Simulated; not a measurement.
## Ca: computed property card

Ca:
```cif
data_Ca
_chemical_formula_sum 'Ca1'
_space_group_name_H-M_alt 'P 1'
_space_group_IT_number 1
_cell_length_a 3.90723
_cell_length_b 3.90723
_cell_length_c 3.90723
_cell_angle_alpha 60.000
_cell_angle_beta 60.000
_cell_angle_gamma 60.000
loop_
_space_group_symop_operation_xyz
  'x, y, z'
loop_
_atom_site_label
_atom_site_type_symbol
_atom_site_fract_x
_atom_site_fract_y
_atom_site_fract_z
_atom_site_occupancy
Ca1 Ca 0.00000 0.00000 0.00000 1
```

Space group Fm-3m (No. 225), fcc (Cu type); conventional cell a = 5.5257 Å, b = 5.5257 Å, c = 5.5257 Å, α = 90.00°, β = 90.00°, γ = 90.00°.

Method: PBE in a plane-wave PAW code. The cell and atoms are relaxed at this level. Other levels are named where they apply.

### Cell and energy

```yaml
volume_per_atom: 42.18 Å³
density: 1.58 g/cm³
```

### Electronic structure

```yaml
electronic_character: metallic (no gap)
Density of states at the Fermi level: 1.5 states/eV per atom (mean over ±0.08 eV)
```

### Mechanics

```yaml
Bulk modulus (Birch–Murnaghan fit): 17.4 GPa
Pressure derivative B′: 3.2
Elastic constants (relaxed ions, GPa): C11 = 22.2, C12 = 15.1, C44 = 15.7
mechanical_stability: stable (all eigenvalues of C positive)
hill_bulk_and_shear_moduli: 17.5 and 8.8 GPa
Young's modulus: 22.5 GPa
Poisson's ratio: 0.28
debye_temperature_from_the_elastic_constants: 225 K
```

Measured values beside these (the calculation is for a static lattice, so differences also hold thermal and zero-point effects unless the basis says static lattice):

| quantity | measured | PBE | basis and source |
|---|---|---|---|
| a (Å) | 5.553 | 5.526 | static lattice; 0 K; as given in Gábor I. Csonka, John P. Perdew, Adrienn Ruzsinszky et al., Physical Review B (2009), arXiv:0903.4037 |
| B₀ (GPa) | 18.6 | 17.4 | static lattice; 0 K; corrected for temperature and zero-point phonon effects; sources disagree; as given in H. Levämäki, M. P. J. Punkkinen, K. Kokko et al., Physical Review B (2014), arXiv:1402.3671 |
| C44 (GPa) | 16.0 | 15.7 | temperature not stated; as given in Travis E. Jones, Mark E. Eberhart, Dennis P. Clougherty, Physical Review Letters (2010), arXiv:1012.0803 |

The cell was relaxed with PBE under the symmetry of its start. As this level gives no gap, shear constants depend on the k-mesh and smearing (Fermi–Dirac, 0.1 eV here).

Potentials: the later of the program's two PAW sets.
